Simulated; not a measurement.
**AlHCl+ (triplet): wave-function methods side by side, 6-31G**

Aim: climb from Hartree-Fock through coupled cluster and multireference methods for AlHCl+ (triplet) at one geometry and basis, and see what each rung misses.

Program: an electronic-structure code, Gaussian basis. Level of theory: 6-31G, core rule «outside noble gas», up to 10 orbitals frozen. These are calculated values, not measurements.

The runs, in order: UHF; CCSD(T) on ROHF; CCSD(T) on UHF; BCCD(T) on ROHF; CISD; CCSDT(Q) on ROHF; CCSDT(Q) on UHF; CCSDTQ on ROHF; CCSDTQ on UHF; CASSCF and MRCISD+Q, 10 electrons in 9 orbitals; CASSCF and MRCISD+Q(relaxed), 10 electrons in 9 orbitals; CASSCF and NEVPT2, 10 electrons in 9 orbitals; Full CI.

8 further runs of the same task are left out: 3 for a known fault of the program, 5 set aside as unsound or not needed.

**1. What is computed**

The geometry is a PBE0/def2-TZVP stationary point (not a proven minimum) of the parent state, kept for this charge and spin.

3 atoms, charge 1, spin multiplicity 3.

Atoms are counted from 1 here; the program's logs count them from 0.

Bond lengths: Al1–Cl2 2.197 Å, Al1–H3 1.817 Å. Angles: Cl2–Al1–H3 63.0°.

Coordinates:

```xyz
3

Al    0.0000   -0.0502    1.2399
Cl    0.0000   -0.0068   -0.9563
H     0.0000    1.5845    0.4462
```

In the tables R marks a restricted open-shell determinant and U an unrestricted one; 'valence' is the active space of 10 electrons in 9 orbitals; energies count from the table's Hartree-Fock row.

**2. UHF**

File in.yaml:

```yaml
crystal:
  periodic: [false, false, false]
  atoms:
    - {symbol: Al, position_ang: [0.000000, -0.050236, 1.239922]}
    - {symbol: Cl, position_ang: [0.000000, -0.006816, -0.956330]}
    - {symbol: H, position_ang: [0.000000, 1.584516, 0.446218]}
basis:
  gaussian: {orbitals: 6-31G}
total_charge: 1
magnetization: {spin_polarized: true, initial_magnetization: 2}
hamiltonian: {xc: hf}
output: {orbitals: {seedname: orbitals}}
```

Command:

```bash
$ dft run in.yaml --threads 1 --pin off --events-out ev --progress --plain --max-ram 4096MiB --backend cpu
```

The log of the run:

```text
Functional definition: HF
  name "HF"
  cite "Fock, Z. Phys. 61, 126 (1930) doi:10.1007/BF01340294"
  parent pbe
  exchange = exact_x
  correlation = 0
310 factors; integrals over basis functions are off by at most 1.4e-4 eV
mean field evaluation 1: about -19088.3382 eV, gradient 1.7e1 eV
mean field evaluation 2: about -19088.3455 eV, gradient 1.7e1 eV
mean field evaluation 4: about -19090.9003 eV, gradient 1.6e0 eV
mean field evaluation 8: about -19090.9724 eV, gradient 8.6e-3 eV
mean field evaluation 16: about -19089.1081 eV, gradient 2.7e0 eV
mean field -19090.97238358 eV, -701.5802947706 hartree, gradient 3.2e-5 eV, S^2 2.029290; 0 other end points of the search recorded, 0 dependent functions left out
reference -19090.97238358 eV, -701.5802947706 hartree; 16, 14 occupied and 12, 14 virtual orbitals, 310 factors
Total energy: -19090.97238358 eV, -701.5802947706 hartree
```

Run time: 0.25 s. Hardware: 1 thread of AMD EPYC 7R13, shared host.

From the report: ⟨S²⟩ of the determinant 2.029 (pure triplet: 2.00).

**3. CCSD(T) on ROHF**

Edit in.yaml of step 2 so:

```diff
@@ -9,4 +9,4 @@
 total_charge: 1
-magnetization: {spin_polarized: true, initial_magnetization: 2}
-hamiltonian: {xc: hf}
-output: {orbitals: {seedname: orbitals}}
+magnetization: {spin_polarized: false, initial_magnetization: 2}
+correlation: {method: ccsd_t, electrons: outside_noble_gas}
+output: {forces: true}
```

The command is unchanged.

The log of the run, cut to the lines that bear on the results:

```text
Functional definition: HF
  name "HF"
  cite "Fock, Z. Phys. 61, 126 (1930) doi:10.1007/BF01340294"
  parent pbe
[...]
310 factors; integrals over basis functions are off by at most 1.4e-4 eV
[...]
mean field -19090.76720392 eV, -701.5727545573 hartree, gradient 7.6e-6 eV, S^2 2.000000; 5 other end points of the search recorded, 0 dependent functions left out
[...]
determinant -19090.76720392 eV, -701.5727545573 hartree, with singles and doubles -19093.02055511 eV, -701.6555636862 hartree
determinant -19089.01018539 eV, -701.5081853173 hartree, with singles and doubles -19091.16603126 eV, -701.5874111919 hartree
10 core orbitals not correlated: weight in the atoms' cores, before any rotation towards them, 1.000 or more for the frozen orbitals, at most 0.000 for the correlated occupied ones
reference -19090.76720392 eV, -701.5727545573 hartree; 6, 4 occupied and 12, 14 virtual orbitals, 310 factors
second order -1.73480786 eV of doubles, -0.11051998 eV of singles
cycle   1  -2.25360470 eV  change   -2.5e-4 eV  update   1.0e-3
[...]
cycle  11  -2.25391296 eV  change   -4.9e-7 eV  update   4.3e-7
perturbative correction -0.06522973 eV, -0.0023971484 hartree
[...]
Total energy: -19093.08634661 eV, -701.6579814790 hartree
Atom 0 at     0.000000    -0.050236     1.239922 Å, force    -0.000000    -0.130214     1.315656 eV/Å
Atom 1 at     0.000000    -0.006816    -0.956330 Å, force    -0.000000    -0.561478    -1.781476 eV/Å
Atom 2 at     0.000000     1.584516     0.446218 Å, force     0.000000     0.691693     0.465821 eV/Å
Dipole moment:    -0.000000    -0.049850     1.163908 e Å
```

Wall time 1.3 s (1 thread of AMD EPYC 7R13, shared host).

From the report: correlation -2.3191 eV; T1 0.030; largest double amplitude 0.05.

**4. CCSD(T) on UHF**

Edit in.yaml of step 3 so:

```diff
@@ -9,3 +9,3 @@
 total_charge: 1
-magnetization: {spin_polarized: false, initial_magnetization: 2}
+magnetization: {spin_polarized: true, initial_magnetization: 2}
 correlation: {method: ccsd_t, electrons: outside_noble_gas}
```

Same command.

The log of the run, cut to the lines that bear on the results:

```text
Functional definition: HF
  name "HF"
  cite "Fock, Z. Phys. 61, 126 (1930) doi:10.1007/BF01340294"
  parent pbe
[...]
310 factors; integrals over basis functions are off by at most 1.4e-4 eV
[...]
mean field -19090.97238358 eV, -701.5802947706 hartree, gradient 1.7e-6 eV, S^2 2.029290; 6 other end points of the search recorded, 0 dependent functions left out
determinant -19090.97238358 eV, -701.5802947706 hartree, with singles and doubles -19093.02761872 eV, -701.6558232691 hartree
determinant -19089.29463897 eV, -701.5186387934 hartree, with singles and doubles -19091.18571241 eV, -701.5881344605 hartree
determinant -19088.95275302 eV, -701.5060747165 hartree, with singles and doubles -19090.85304077 eV, -701.5759090034 hartree
10 core orbitals not correlated: weight in the atoms' cores, before any rotation towards them, 1.000 or more for the frozen orbitals, at most 0.000 for the correlated occupied ones
reference -19090.97238358 eV, -701.5802947706 hartree; 6, 4 occupied and 12, 14 virtual orbitals, 310 factors
second order -1.61128344 eV of doubles, -0.00000000 eV of singles
cycle   1  -2.05542850 eV  change   -1.9e-4 eV  update   1.2e-3
[...]
cycle  10  -2.05579555 eV  change   -9.8e-8 eV  update   7.6e-7
perturbative correction -0.05732671 eV, -0.0021067178 hartree
[...]
Total energy: -19093.08550584 eV, -701.6579505815 hartree
Atom 0 at     0.000000    -0.050236     1.239922 Å, force    -0.000000    -0.105940     1.322449 eV/Å
Atom 1 at     0.000000    -0.006816    -0.956330 Å, force     0.000000    -0.556814    -1.796452 eV/Å
Atom 2 at     0.000000     1.584516     0.446218 Å, force    -0.000000     0.662754     0.474002 eV/Å
Dipole moment:     0.000000    -0.052758     1.160708 e Å
```

Run time: 1.3 s. Hardware: 1 thread of AMD EPYC 7R13, shared host.

From the report: ⟨S²⟩ of the determinant 2.029 (pure triplet: 2.00); correlation -2.1131 eV; T1 0.024; largest double amplitude 0.05.

**5. BCCD(T) on ROHF**

Edit in.yaml of step 4 so:

```diff
@@ -9,4 +9,3 @@
 total_charge: 1
-magnetization: {spin_polarized: true, initial_magnetization: 2}
-correlation: {method: ccsd_t, electrons: outside_noble_gas}
-output: {forces: true}
+magnetization: {spin_polarized: false, initial_magnetization: 2}
+correlation: {method: bccd_t, electrons: outside_noble_gas}
```

Same command.

The log of the run, cut to the lines that bear on the results:

```text
Functional definition: HF
  name "HF"
  cite "Fock, Z. Phys. 61, 126 (1930) doi:10.1007/BF01340294"
  parent pbe
[...]
310 factors; integrals over basis functions are off by at most 1.4e-4 eV
[...]
mean field -19090.76720392 eV, -701.5727545573 hartree, gradient 7.6e-6 eV, S^2 2.000000; 5 other end points of the search recorded, 0 dependent functions left out
[...]
determinant -19090.76720392 eV, -701.5727545573 hartree, with singles and doubles -19093.02055511 eV, -701.6555636862 hartree
determinant -19089.01018539 eV, -701.5081853173 hartree, with singles and doubles -19091.16603126 eV, -701.5874111919 hartree
10 core orbitals not correlated: weight in the atoms' cores, before any rotation towards them, 1.000 or more for the frozen orbitals, at most 0.000 for the correlated occupied ones
reference -19090.76720392 eV, -701.5727545573 hartree; 6, 4 occupied and 12, 14 virtual orbitals, 310 factors
second order -1.73480786 eV of doubles, -0.11051998 eV of singles
cycle   1  -2.24710837 eV  change    6.2e-3 eV  update   1.7e-2
[...]
cycle   9  -2.23781510 eV  change   -4.3e-6 eV  update   1.1e-5
perturbative correction -0.07845460 eV, -0.0028831534 hartree
Total energy: -19093.08347362 eV, -701.6578758988 hartree
```

Wall time 1.1 s (1 thread of AMD EPYC 7R13, shared host).

From the report: correlation -2.3163 eV; largest double amplitude 0.06.

**6. CISD**

Edit in.yaml of step 5 so:

```diff
@@ -10,2 +10,2 @@
 magnetization: {spin_polarized: false, initial_magnetization: 2}
-correlation: {method: bccd_t, electrons: outside_noble_gas}
+correlation: {active_space: {ras: {orbitals: [4, 2, 12], electrons: 10, max_holes: 2, max_particles: 2}, fixed_orbitals: true}}
```

Same command.

The log of the run:

```text
Functional definition: HF
  name "HF"
  cite "Fock, Z. Phys. 61, 126 (1930) doi:10.1007/BF01340294"
  parent pbe
  exchange = exact_x
  correlation = 0
310 factors; integrals over basis functions are off by at most 1.4e-4 eV
mean field evaluation 1: about -19088.1298 eV, gradient 2.2e1 eV
mean field evaluation 2: about -19088.1361 eV, gradient 2.2e1 eV
mean field evaluation 4: about -19090.7224 eV, gradient 1.4e0 eV
mean field evaluation 8: about -19090.7672 eV, gradient 1.9e-3 eV
mean field evaluation 16: about -19088.9470 eV, gradient 9.3e0 eV
mean field evaluation 32: about -19090.7152 eV, gradient 9.2e-1 eV
mean field -19090.76720392 eV, -701.5727545573 hartree, gradient 7.6e-6 eV, S^2 2.000000; 5 other end points of the search recorded, 0 dependent functions left out
reference -19090.76720392 eV, -701.5727545573 hartree; 16, 14 occupied and 12, 14 virtual orbitals, 310 factors
state -19092.95827032 eV, -701.6532747625 hartree
Total energy: -19092.95827032 eV, -701.6532747625 hartree
```

Wall time 0.61 s (1 thread of AMD EPYC 7R13, shared host).

From the report: 11,348 determinants.

**7. CCSDT(Q) on ROHF**

Edit in.yaml of step 6 so:

```diff
@@ -10,2 +10,2 @@
 magnetization: {spin_polarized: false, initial_magnetization: 2}
-correlation: {active_space: {ras: {orbitals: [4, 2, 12], electrons: 10, max_holes: 2, max_particles: 2}, fixed_orbitals: true}}
+correlation: {method: ccsdt_q, electrons: outside_noble_gas}
```

Same command.

The log of the run, cut to the lines that bear on the results:

```text
Functional definition: HF
  name "HF"
  cite "Fock, Z. Phys. 61, 126 (1930) doi:10.1007/BF01340294"
  parent pbe
[...]
559 factors; integrals over basis functions are off by at most 1.1e-7 eV
[...]
mean field -19090.76742433 eV, -701.5727626573 hartree, gradient 8.7e-6 eV, S^2 2.000000; 5 other end points of the search recorded, 0 dependent functions left out
[...]
determinant -19090.76742433 eV, -701.5727626573 hartree, with singles and doubles -19093.02077736 eV, -701.6555718538 hartree
determinant -19089.01038454 eV, -701.5081926358 hartree, with singles and doubles -19091.16626181 eV, -701.5874196641 hartree
10 core orbitals not correlated: weight in the atoms' cores, before any rotation towards them, 1.000 or more for the frozen orbitals, at most 0.000 for the correlated occupied ones
reference -19090.76742433 eV, -701.5727626573 hartree; 6, 4 occupied and 12, 14 virtual orbitals, 559 factors
second order -1.73482755 eV of doubles, -0.11052240 eV of singles
cycle   1  -2.05793739 eV  change   -2.1e-1 eV  update   7.8e-2
[...]
cycle  18  -2.33915306 eV  change   -1.1e-7 eV  update   1.2e-6
perturbative correction 0.00077920 eV, 0.0000286350 hartree
Total energy: -19093.10579819 eV, -701.6586963117 hartree
```

Run time: 3.9 s. Hardware: 1 thread of AMD EPYC 7R13, shared host.

From the report: correlation -2.3384 eV; T1 0.028; largest double amplitude 0.06.

**8. CCSDT(Q) on UHF**

Edit in.yaml of step 7 so:

```diff
@@ -9,3 +9,3 @@
 total_charge: 1
-magnetization: {spin_polarized: false, initial_magnetization: 2}
+magnetization: {spin_polarized: true, initial_magnetization: 2}
 correlation: {method: ccsdt_q, electrons: outside_noble_gas}
```

Launched as before.

The log of the run:

```text
Functional definition: HF
  name "HF"
  cite "Fock, Z. Phys. 61, 126 (1930) doi:10.1007/BF01340294"
  parent pbe
  exchange = exact_x
  correlation = 0
559 factors; integrals over basis functions are off by at most 1.1e-7 eV
mean field evaluation 1: about -19088.3380 eV, gradient 1.7e1 eV
mean field evaluation 2: about -19088.3457 eV, gradient 1.7e1 eV
mean field evaluation 4: about -19090.9008 eV, gradient 1.6e0 eV
mean field evaluation 8: about -19090.9726 eV, gradient 9.2e-3 eV
mean field evaluation 16: about -19090.8963 eV, gradient 1.6e0 eV
mean field evaluation 32: about -19090.9627 eV, gradient 5.2e-1 eV
mean field evaluation 64: about -19083.5015 eV, gradient 8.6e0 eV
mean field evaluation 96: about -19086.7519 eV, gradient 4.3e0 eV
mean field evaluation 128: about -19086.1419 eV, gradient 2.9e0 eV
mean field evaluation 160: about -19085.4539 eV, gradient 2.8e-2 eV
mean field evaluation 192: about -19088.3655 eV, gradient 6.1e0 eV
mean field -19090.97261046 eV, -701.5803031083 hartree, gradient 2.7e-6 eV, S^2 2.029292; 6 other end points of the search recorded, 0 dependent functions left out
determinant -19090.97261046 eV, -701.5803031083 hartree, with singles and doubles -19093.02784162 eV, -701.6558314606 hartree
determinant -19089.29486640 eV, -701.5186471513 hartree, with singles and doubles -19091.18594526 eV, -701.5881430177 hartree
determinant -19088.95298676 eV, -701.5060833063 hartree, with singles and doubles -19090.85327384 eV, -701.5759175684 hartree
10 core orbitals not correlated: weight in the atoms' cores, before any rotation towards them, 1.000 or more for the frozen orbitals, at most 0.000 for the correlated occupied ones
reference -19090.97261046 eV, -701.5803031083 hartree; 6, 4 occupied and 12, 14 virtual orbitals, 559 factors
second order -1.61129948 eV of doubles, -0.00000000 eV of singles
cycle   1  -1.83914249 eV  change   -2.3e-1 eV  update   7.4e-2
cycle   2  -2.00289805 eV  change   -1.6e-1 eV  update   3.7e-2
cycle   3  -2.11643405 eV  change   -1.1e-1 eV  update   2.5e-2
cycle   4  -2.12950611 eV  change   -1.3e-2 eV  update   9.0e-3
cycle   5  -2.13116835 eV  change   -1.7e-3 eV  update   4.8e-3
cycle   6  -2.13412741 eV  change   -3.0e-3 eV  update   2.4e-3
cycle   7  -2.13474395 eV  change   -6.2e-4 eV  update   1.2e-3
cycle   8  -2.13459273 eV  change    1.5e-4 eV  update   6.0e-4
cycle   9  -2.13471607 eV  change   -1.2e-4 eV  update   3.0e-4
cycle  10  -2.13470295 eV  change    1.3e-5 eV  update   1.6e-4
cycle  11  -2.13470790 eV  change   -5.0e-6 eV  update   9.8e-5
cycle  12  -2.13471480 eV  change   -6.9e-6 eV  update   5.8e-5
cycle  13  -2.13472125 eV  change   -6.4e-6 eV  update   3.2e-5
cycle  14  -2.13472407 eV  change   -2.8e-6 eV  update   1.6e-5
cycle  15  -2.13472376 eV  change    3.1e-7 eV  update   8.0e-6
cycle  16  -2.13472181 eV  change    2.0e-6 eV  update   4.1e-6
cycle  17  -2.13472124 eV  change    5.6e-7 eV  update   2.4e-6
cycle  18  -2.13472130 eV  change   -5.2e-8 eV  update   1.4e-6
cycle  19  -2.13472172 eV  change   -4.2e-7 eV  update   9.2e-7
perturbative correction -0.00088202 eV, -0.0000324137 hartree
Total energy: -19093.10821420 eV, -701.6587850982 hartree
```

Run time: 3.6 s. Hardware: 1 thread of AMD EPYC 7R13, shared host.

From the report: ⟨S²⟩ of the determinant 2.029 (pure triplet: 2.00); correlation -2.1356 eV; T1 0.023; largest double amplitude 0.06.

**9. CCSDTQ on ROHF**

Edit in.yaml of step 8 so:

```diff
@@ -9,3 +9,3 @@
 total_charge: 1
-magnetization: {spin_polarized: true, initial_magnetization: 2}
-correlation: {method: ccsdt_q, electrons: outside_noble_gas}
+magnetization: {spin_polarized: false, initial_magnetization: 2}
+correlation: {method: ccsdtq, electrons: outside_noble_gas}
```

Command:

```bash
$ dft run in.yaml --threads 2 --pin off --events-out ev --progress --plain --max-ram 24576MiB --backend cuda --devices 0, --max-vram 18GiB
```

The log of the run, cut to the lines that bear on the results:

```text
Functional definition: HF
  name "HF"
  cite "Fock, Z. Phys. 61, 126 (1930) doi:10.1007/BF01340294"
  parent pbe
[...]
559 factors; integrals over basis functions are off by at most 1.1e-7 eV
[...]
mean field -19090.76742433 eV, -701.5727626573 hartree, gradient 8.7e-6 eV, S^2 2.000000; 5 other end points of the search recorded, 0 dependent functions left out
[...]
determinant -19090.76742433 eV, -701.5727626573 hartree, with singles and doubles -19093.02077705 eV, -701.6555718422 hartree
determinant -19089.01038454 eV, -701.5081926358 hartree, with singles and doubles -19091.16626194 eV, -701.5874196689 hartree
10 core orbitals not correlated: weight in the atoms' cores, before any rotation towards them, 1.000 or more for the frozen orbitals, at most 0.000 for the correlated occupied ones
reference -19090.76742433 eV, -701.5727626573 hartree; 6, 4 occupied and 12, 14 virtual orbitals, 559 factors
second order -1.73482755 eV of doubles, -0.11052240 eV of singles
cycle   1  -2.05793784 eV  change   -2.1e-1 eV  update   7.8e-2
[...]
cycle  20  -2.33910965 eV  change   -2.8e-7 eV  update   9.2e-7
Total energy: -19093.10653398 eV, -701.6587233513 hartree
```

It took 28 s on 1 × H100 (card shared with other runs) with 2 threads of AMD EPYC 7R13, shared host; peak host memory 0.85 GiB.

From the report: correlation -2.3391 eV; T1 0.028; largest double amplitude 0.06.

**10. CCSDTQ on UHF**

Edit in.yaml of step 9 so:

```diff
@@ -9,3 +9,3 @@
 total_charge: 1
-magnetization: {spin_polarized: false, initial_magnetization: 2}
+magnetization: {spin_polarized: true, initial_magnetization: 2}
 correlation: {method: ccsdtq, electrons: outside_noble_gas}
```

Launched as before.

The log of the run, cut to the lines that bear on the results:

```text
Functional definition: HF
  name "HF"
  cite "Fock, Z. Phys. 61, 126 (1930) doi:10.1007/BF01340294"
  parent pbe
[...]
559 factors; integrals over basis functions are off by at most 1.1e-7 eV
[...]
mean field -19090.97261046 eV, -701.5803031083 hartree, gradient 2.5e-6 eV, S^2 2.029292; 6 other end points of the search recorded, 0 dependent functions left out
determinant -19090.97261046 eV, -701.5803031083 hartree, with singles and doubles -19093.02784110 eV, -701.6558314414 hartree
determinant -19089.29486640 eV, -701.5186471513 hartree, with singles and doubles -19091.18594449 eV, -701.5881429893 hartree
determinant -19088.95298676 eV, -701.5060833063 hartree, with singles and doubles -19090.85327341 eV, -701.5759175527 hartree
10 core orbitals not correlated: weight in the atoms' cores, before any rotation towards them, 1.000 or more for the frozen orbitals, at most 0.000 for the correlated occupied ones
reference -19090.97261046 eV, -701.5803031083 hartree; 6, 4 occupied and 12, 14 virtual orbitals, 559 factors
second order -1.61129947 eV of doubles, -0.00000000 eV of singles
cycle   1  -1.83914288 eV  change   -2.3e-1 eV  update   7.4e-2
[...]
cycle  21  -2.13434752 eV  change   -6.1e-7 eV  update   1.1e-6
Total energy: -19093.10695798 eV, -701.6587389330 hartree
```

Run time: 34 s. Hardware: 1 × H100 (card shared with other runs) with 2 threads of AMD EPYC 7R13, shared host; peak host memory 0.84 GiB.

From the report: ⟨S²⟩ of the determinant 2.029 (pure triplet: 2.00); correlation -2.1343 eV; T1 0.023; largest double amplitude 0.06.

**11. CASSCF and MRCISD+Q, 10 electrons in 9 orbitals**

Edit in.yaml of step 10 so:

```diff
@@ -9,3 +9,3 @@
 total_charge: 1
-magnetization: {spin_polarized: true, initial_magnetization: 2}
-correlation: {method: ccsdtq, electrons: outside_noble_gas}
+magnetization: {spin_polarized: false, initial_magnetization: 2}
+correlation: {method: fic_mrcisd_q, electrons: outside_noble_gas, active_space: {window: {electrons: 10, orbitals: 9}, shells: [{species: Al, l: s, shell: 3}, {species: Al, l: p, shell: 3}, {species: Cl, l: s, shell: 3}, {species: Cl, l: p, shell: 3}, {species: H, l: s, shell: 1}]}}
```

Command:

```bash
$ dft run in.yaml --threads 1 --pin off --events-out ev --progress --plain --max-ram 4096MiB --backend cpu
```

The log of the run, cut to the lines that bear on the results:

```text
Functional definition: HF
  name "HF"
  cite "Fock, Z. Phys. 61, 126 (1930) doi:10.1007/BF01340294"
  parent pbe
[...]
559 factors; integrals over basis functions are off by at most 1.1e-7 eV
[...]
mean field -19090.76742433 eV, -701.5727626573 hartree, gradient 8.7e-6 eV, S^2 2.000000; 5 other end points of the search recorded, 0 dependent functions left out
reference -19090.76742433 eV, -701.5727626573 hartree; 16, 14 occupied and 12, 14 virtual orbitals, 559 factors
state -19092.12980908 eV, -701.6228293733 hartree
contracted CI cycle   1: correlation 0.00000000 eV, 0.0000000000 hartree, residual 6.87e0 eV
contracted CI cycle   2: correlation -0.88949253 eV, -0.0326882475 hartree, residual 1.37e0 eV
contracted CI cycle   3: correlation -0.92881545 eV, -0.0341333381 hartree, residual 3.35e-1 eV
contracted CI cycle   4: correlation -0.93129209 eV, -0.0342243530 hartree, residual 8.82e-2 eV
contracted CI cycle   5: correlation -0.93145292 eV, -0.0342302635 hartree, residual 2.54e-2 eV
contracted CI cycle   6: correlation -0.93146568 eV, -0.0342307325 hartree, residual 7.31e-3 eV
contracted CI cycle   7: correlation -0.93146661 eV, -0.0342307667 hartree, residual 1.87e-3 eV
contracted CI cycle   8: correlation -0.93146668 eV, -0.0342307690 hartree, residual 4.14e-4 eV
state -19092.12980908 eV, -701.6228293733 hartree; corrected -19093.08159225 eV, -701.6578067596 hartree
Total energy: -19093.08159225 eV, -701.6578067596 hartree
Checks for a lower state left out: starts, orbital_swaps
```

It took 4.1 s on 1 thread of AMD EPYC 7R13, shared host; peak memory 0.35 GiB.

From the report: 8,036 determinants; active occupations 2.00, 1.98, 1.98, 1.95, 1.02, 1.00, 0.03, 0.03, 0.02.

(Part 1 of 2 ends here.)
